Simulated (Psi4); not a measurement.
# C4H6 (1-butyne): B3LYP/cc-pVDZ

What is the vertical ionisation energy of C4H6 (1-butyne) at B3LYP/cc-pVDZ? 

Program for the calculation: Psi4 1.11.

**Measured values to compare with.**

NIST CCCBDB quotes, for the gas: dipole moment 0.78 D.

How close the calculation comes is told below.

### Step 1. The system as given

C4H6 has 10 atoms, charge 0, and is taken as a singlet. SMILES: `C#CCC`. The shape is that of a PBE0-D4/def2-TZVP optimisation.

Bond lengths: C1–C2 1.201 Å, C2–C3 1.453 Å, C3–C4 1.526 Å, C1–H5 1.064 Å, C3–H6 1.095 Å, C3–H7 1.095 Å, C4–H8 1.092 Å, C4–H9 1.091 Å, C4–H10 1.091 Å. Some angles: C1–C2–C3 178.8°, C2–C3–C4 112.8°, C2–C1–H5 179.7°, C2–C3–H6 108.8°, C2–C3–H7 108.8°, C4–C3–H6 110.0°, C4–C3–H7 110.0°, C3–C4–H8 110.4°, C3–C4–H9 110.8°, C3–C4–H10 110.8°.

### Step 2. Energy and gradient at B3LYP/cc-pVDZ

Contents of calc.inp:

```
memory 2200 MB

molecule mol {
  0 1
  C     -0.710750     1.680210    -1.381330
  C     -0.058400     0.889370    -0.756470
  C      0.705410    -0.079680     0.011620
  C     -0.176980    -0.989860     0.861700
  H     -1.283760     2.383410    -1.937480
  H      1.308110    -0.680710    -0.677310
  H      1.415170     0.455960     0.650710
  H      0.435830    -1.700320     1.420050
  H     -0.763300    -0.406590     1.573470
  H     -0.871330    -1.551790     0.235040
  symmetry c1
  no_reorient
  no_com
}

set {
  puream               true
  e_convergence        1e-09
  d_convergence        1e-08
  scf_type             pk
  dft_radial_points    99
  dft_spherical_points 590
}

e, wfn = gradient("b3lyp/cc-pVDZ", return_wfn=True)
print_variables()
```

On the command line:

```
$ psi4 -n 1 calc.inp calc.out
```

calc.out:

```text
[...]
  Running in c1 symmetry.
[...]
  Nuclear repulsion =  103.209979251937085
[...]
  Multiplicity = 1
[...]
  Nalpha       = 15
  Nbeta        = 15
[...]
    Number of basis functions: 86
[...]
   @RKS iter   1:  -155.62493548532609   -3.44168e-01   8.89300e-03 ADIIS/DIIS
[...]
   @RKS iter  12:  -155.97303910532156   -5.96856e-13   1.01411e-09 DIIS
[...]
    Orbital Energies [Eh]
    ---------------------
    Doubly Occupied:
       1A    -10.210732     2A    -10.186394     3A    -10.182159
       4A    -10.173085     5A     -0.803377     6A     -0.726421
       7A     -0.643770     8A     -0.524823     9A     -0.469784
      10A     -0.461430    11A     -0.403404    12A     -0.373981
      13A     -0.365772    14A     -0.266957    15A     -0.265511
[...]
  @RKS Final Energy:  -155.97303910532156
   => Energetics <=
    Nuclear Repulsion Energy =            103.2099792519370851
    One-Electron Energy =                -412.3379672965907616
    Two-Electron Energy =                 172.4969803457546789
    DFT Exchange-Correlation Energy =     -19.3420314064226062
    Empirical Dispersion Energy =           0.0000000000000000
    VV10 Nonlocal Energy =                  0.0000000000000000
    Total Energy =                       -155.9730391053215612
[...]
 Multipole Moments:
 ------------------------------------------------------------------------------------
     Multipole            Electronic (a.u.)      Nuclear  (a.u.)        Total (a.u.)
 ------------------------------------------------------------------------------------
 L = 1.  Multiply by 2.5417464519 to convert [e a0] to [Debye]
 Dipole X            :          2.4048849           -2.2744744            0.1304106
 Dipole Y            :        -14.3807404           14.1733239           -0.2074165
 Dipole Z            :         12.1145472          -11.9476045            0.1669428
 Magnitude           :                                                    0.2964767
[...]
  -Total Gradient:
     Atom            X                  Y                   Z
    ------   -----------------  -----------------  -----------------
       1        0.010772336234    -0.013185247815     0.010421287767
       2       -0.009754197675     0.011274416491    -0.008872488008
       3        0.000212739614     0.000404036154    -0.000352925176
       4       -0.001126668844    -0.000011148862     0.000106419957
       5        0.003310696391    -0.004105754198     0.003247650632
       6       -0.003825097946     0.003523527522     0.003552160671
       7       -0.004397491179    -0.002645019432    -0.003645138508
       8       -0.003347053917     0.004355406753    -0.003464538121
       9        0.003751245348    -0.003243693573    -0.004516378016
      10        0.004403826855     0.003634118775     0.003523371713
[...]
```

It took 21 s on 1 thread of Intel Xeon 6975P-C (Granite Rapids), shared host; peak memory 0.99 GiB.

### Step 3. The doublet cation: a single-point energy at UB3LYP/cc-pVDZ

Contents of c4h6.inp:

```
memory 2200 MB

molecule {
  1 2
  C     -0.710750     1.680210    -1.381330
  C     -0.058400     0.889370    -0.756470
  C      0.705410    -0.079680     0.011620
  C     -0.176980    -0.989860     0.861700
  H     -1.283760     2.383410    -1.937480
  H      1.308110    -0.680710    -0.677310
  H      1.415170     0.455960     0.650710
  H      0.435830    -1.700320     1.420050
  H     -0.763300    -0.406590     1.573470
  H     -0.871330    -1.551790     0.235040
  symmetry c1
}

set {
  reference uks
  puream true
  e_convergence 1e-09
  d_convergence 1e-08
  scf_type pk
  dft_radial_points 99
  dft_spherical_points 590
  maxiter 100
}

e, wfn = energy('b3lyp/cc-pVDZ', return_wfn=True)
```

On the command line:

```
$ psi4 -i c4h6.inp -o c4h6.out -n 1
```

c4h6.out:

```text
[...]
  Running in c1 symmetry.
[...]
  Nuclear repulsion =  103.209979251937085
[...]
  Multiplicity = 2
[...]
  Nalpha       = 15
  Nbeta        = 14
[...]
    Number of basis functions: 86
[...]
   @UKS iter   1:  -155.39863638003948   -1.17869e-01   7.13073e-03 DIIS/ADIIS
[...]
   @UKS iter  20:  -155.60542879146178   -8.39691e-10   6.97572e-09 DIIS
[...]
   @S^2 Observed:                7.522982350E-01
[...]
    Orbital Energies [Eh]
    ---------------------
    Alpha Occupied:
       1A    -10.512848     2A    -10.507360     3A    -10.452226
       4A    -10.377123     5A     -1.093105     6A     -1.007053
       7A     -0.865057     8A     -0.803214     9A     -0.724679
      10A     -0.701561    11A     -0.631045    12A     -0.600954
      13A     -0.570993    14A     -0.558316    15A     -0.554907
    Alpha Virtual:
      16A     -0.242074    17A     -0.220970    18A     -0.124175
      19A     -0.106147    20A     -0.070456    21A     -0.061403
      22A     -0.024061    23A     -0.013151    24A     -0.009888
      25A      0.027855    26A      0.087883    27A      0.166938
[...]
  @UKS Final Energy:  -155.60542879146178
   => Energetics <=
    Nuclear Repulsion Energy =            103.2099792519370851
    One-Electron Energy =                -404.6912163163179912
    Two-Electron Energy =                 164.9542611893859032
    DFT Exchange-Correlation Energy =     -19.0784529164667447
    Empirical Dispersion Energy =           0.0000000000000000
    VV10 Nonlocal Energy =                  0.0000000000000000
    Total Energy =                       -155.6054287914617760
[...]
 Multipole Moments:
 ------------------------------------------------------------------------------------
     Multipole            Electronic (a.u.)      Nuclear  (a.u.)        Total (a.u.)
 ------------------------------------------------------------------------------------
 L = 1.  Multiply by 2.5417464519 to convert [e a0] to [Debye]
 Dipole X            :         -0.5482894            0.5010480           -0.0472414
 Dipole Y            :          3.8103546           -3.1222669            0.6880877
 Dipole Z            :         -3.2176277            2.6319592           -0.5856685
 Magnitude           :                                                    0.9048227
[...]
```

Run time: 38 s. Hardware: 1 thread of Intel Xeon 6975P-C (Granite Rapids), shared host; peak memory 0.99 GiB.

### Step 4. Summary of results

At B3LYP/cc-pVDZ:

| quantity | value |
| --- | --- |
| singlet C4H6: total energy | -155.97304 Eh |
| singlet C4H6: dipole moment | 0.75 D |
| singlet C4H6: HOMO energy | -7.22 eV |
| singlet C4H6: LUMO energy | 1.18 eV |
| singlet C4H6: HOMO–LUMO gap | 8.40 eV |
| singlet C4H6: largest force on an atom | 1.027 eV/Å |
| doublet cation: total energy | -155.60543 Eh |
| doublet cation: HOMO energy (highest over α and β) | -14.87 eV |
| doublet cation: LUMO energy (lowest over α and β) | -12.71 eV |
| doublet cation: ⟨S²⟩ | 0.752 |
| vertical ionisation energy (to the doublet cation) | 10.003 eV |

What this shows: Removing an electron at fixed nuclei costs 10.00 eV (965 kJ/mol). The largest force (singlet C4H6) is 1.03 eV/Å: the shape isn't a stationary point for this species at this level. The negative HOMO energy of the first species, 7.22 eV, lies 2.78 eV below that difference. At B3LYP/cc-pVDZ: Experiment gives 0.78 D for the dipole moment (NIST CCCBDB), so the computed value is 0.03 D (3 %) too low.
